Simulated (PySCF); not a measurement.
**One shape, several levels: doublet CHN+**

Wanted: a comparison of 6 runs (UHF/STO-3G, UHF/3-21G, UB3LYP/6-31G*, U-wB97M-V/cc-pVTZ, UB2PLYP/cc-pVTZ, USCS-MP2/cc-pVTZ) of doublet CHN+. 

The results are computed with PySCF 2.14.0.

1 further run of the same task is left out (set aside as unsound or not needed).

**What is known from experiment.**

In solid argon at 5 K, infrared absorption places the bend of HCN at 720.9 ± 0.2 cm⁻¹, the C–N stretch of the isolated molecule at 2093.1 cm⁻¹ and the C–H stretch at 3305.5 ± 0.2 cm⁻¹ [3]. Gaseous HCN formed by 193 nm photolysis of methyl cyanoformate emits near 700 cm⁻¹ (bend), 1410 cm⁻¹ (bend overtone) and 3310 cm⁻¹ (C–H stretch), bands that emerge only after spectral reconstruction [1]. The two C–H positions agree within the 12 cm⁻¹ resolution of the emission spectra. The difference in the bend is no measure of the matrix shift, as the emission band lies at the edge of the detected range and the gas-phase fundamental is roughly 710 cm⁻¹. A harmonic calculation should place the C–H stretch roughly 130 cm⁻¹ above the observed fundamental. In circumstellar gas around V4334 Sgr, low-resolution absorption features at 14.03 and 14.14 µm are assigned to the 2ν₂–ν₂ hot band of H¹²CN and the Q branch of H¹³CN [2].

For HCN in a large excess of solid NH₃, isothermal infrared kinetics between 60 and 105 K give an Arrhenius activation energy of 2.7 ± 0.4 kJ/mol for the formation of NH₄⁺CN⁻, with a prefactor of only 0.016 s⁻¹ [4]. So small a prefactor suggests an effective energy for the ice, not the barrier of an elementary gas-phase step.

Sources

[1] "Predissociation of methyl cyanoformate: The HCN and HNC channels" (2016, arXiv:1606.06230)
[2] "The infrared view of dust and molecules around V4334 Sgr (Sakurai's Object): a 20-year retrospective" (2020, arXiv:2002.00907)
[3] "Cyanides, Isocyanides, and Hydrides of Zn, Cd and Hg from Metal Atom and HCN Reactions: Matrix Infrared Spectra and Electronic Structure Calculations" (2021, doi:10.1002/cphc.202100011)
[4] "The thermal reactivity of HCN and NH3 in interstellar ice analogues" (2012, arXiv:1210.7066)

This is context; the session makes no direct comparison.

## 1. The molecule

CHN+ has 3 atoms, charge +1, and is taken as a doublet. As SMILES of the parent species, `C#N`. The coordinates come from a PBE0-D4/def2-TZVP relaxation. That shape belongs to the parent species and isn't relaxed for this state.

Bond lengths: C1–N2 1.146 Å, C1–H3 1.069 Å. Angles: N2–C1–H3 180.0°.

## 2. The energy at UHF/STO-3G (run 1)

job.py reads:

```python
from pyscf import gto, scf

mol = gto.M(
    atom=[
    ('C', (-0.005600, -0.024400, -0.005600)),
    ('N', (0.252000, 1.061000, 0.255200)),
    ('H', (-0.246400, -1.036600, -0.249500)),
],
    verbose=3,
    max_memory=1860,
    basis='sto-3g',
    charge=1,
    spin=1,
)

mf = scf.UHF(mol)
mf.conv_tol = 1e-10
mf.kernel()
if not mf.converged:
    mf = mf.newton().run(mf.mo_coeff, mf.mo_occ)

e_final = mf.e_tot
print('Final energy', e_final)
```

On the command line:

```console
$ OMP_NUM_THREADS=1 python job.py
```

The log of the run:

```text
converged SCF energy = -91.2465893822216  <S^2> = 0.75271844  2S+1 = 2.0027166
Final energy -91.24658938222163
```

It took 0.32 s on 1 thread of AMD EPYC 9R45 (Zen 5), shared host; peak memory 0.099 GiB.

## 3. A single-point energy at UHF/3-21G (run 2)

run.py reads:

```python
from pyscf import gto, scf

molecule = gto.Mole()
molecule.atom = 'C -0.005600 -0.024400 -0.005600; N 0.252000 1.061000 0.255200; H -0.246400 -1.036600 -0.249500'
molecule.spin = 1
molecule.charge = 1
molecule.max_memory = 1860
molecule.verbose = 3
molecule.basis = '3-21g'
molecule.build()

calc0 = scf.UHF(molecule)
calc0.conv_tol = 1e-10
calc0.kernel()
if not calc0.converged:
    calc0 = calc0.newton().run(calc0.mo_coeff, calc0.mo_occ)

etot = calc0.e_tot
print('E = %.10f Eh' % etot)
```

On the command line:

```console
$ OMP_NUM_THREADS=1 python run.py
```

The log of the run:

```text
converged SCF energy = -91.8958329538045  <S^2> = 0.75432416  2S+1 = 2.0043195
E = -91.8958329538 Eh
```

It took 0.34 s on 1 thread of AMD EPYC 9R45 (Zen 5), shared host; peak memory 0.099 GiB.

Runs 3 to 5 aren't shown in full; the table further down has their settings and results.

## 4. The energy at USCS-MP2/cc-pVTZ (run 6)

calc.py reads:

```python
from pyscf import gto, scf, mp

molecule = gto.M(
    atom='''
C   -0.005600  -0.024400  -0.005600
N    0.252000   1.061000   0.255200
H   -0.246400  -1.036600  -0.249500
''',
    charge=1,
    max_memory=1860,
    spin=1,
    verbose=3,
    basis='cc-pvtz',
)

mf = scf.UHF(molecule)
mf.conv_tol = 1e-10
mf.kernel()
if not mf.converged:
    mf = mf.newton().run(mf.mo_coeff, mf.mo_occ)

pt = mp.MP2(mf, frozen=2).run()
etot = mf.e_tot + 1.2 * pt.e_corr_os + pt.e_corr_ss / 3
print(f'total energy: {etot:.8f} hartree')
```

On the command line:

```console
$ OMP_NUM_THREADS=1 python calc.py
```

The log of the run:

```text
converged SCF energy = -92.4671462673195  <S^2> = 0.75553969  2S+1 = 2.005532
E(UMP2) = -92.7355408453006  E_corr = -0.268394577981066
E(SCS-UMP2) = -92.7362708097737  E_corr = -0.26912454245416
total energy: -92.73627081 hartree
```

Wall time 0.88 s (1 thread of AMD EPYC 9R45 (Zen 5), shared host); peak memory 0.15 GiB.

## 5. The series

| run | level | integration grid | nlc grid | energy (Eh) | HOMO energy (eV) | LUMO energy (eV) | ⟨S²⟩ | wall time |
| --- | --- | --- | --- | --- | --- | --- | --- | --- |
| 1 | UHF/STO-3G | – | – | -91.246589 | -24.51 | -11.24 | 0.753 | 0.32 s |
| 2 | UHF/3-21G | – | – | -91.895833 | -24.11 | -11.55 | 0.754 | 0.34 s |
| 3 | UB3LYP/6-31G* (spherical functions) | 5 | – | -92.918996 | -20.44 | -17.40 | 0.752 | 4.2 s |
| 4 | U-wB97M-V/cc-pVTZ | 5 | 1 | -92.929276 | -23.03 | -14.42 | 0.751 | 14 s |
| 5 | UB2PLYP/cc-pVTZ | 5 | – | -92.883808 | -21.94 | -14.66 | 0.752 | 4.5 s |
| 6 | USCS-MP2/cc-pVTZ | – | – | -92.736271 | -23.93 | -10.78 | 0.756 | 0.88 s |

## 6. Summary of results

```
                                                         quantity         value
                                              run 6: total energy  -92.73627 Eh
run 6: HOMO energy (Hartree–Fock orbitals) (highest over α and β)     -23.93 eV
 run 6: LUMO energy (Hartree–Fock orbitals) (lowest over α and β)     -10.78 eV
               run 6: correlation energy (2 core orbitals frozen)    -269.1 mEh
                         run 6: ⟨S²⟩ of the reference determinant         0.756
```

**Reading.** Totals of different functionals can't be ranked against each other. In run 1 the basis is minimal, so the values are rough. All runs together took 24 s, the longest 14 s.
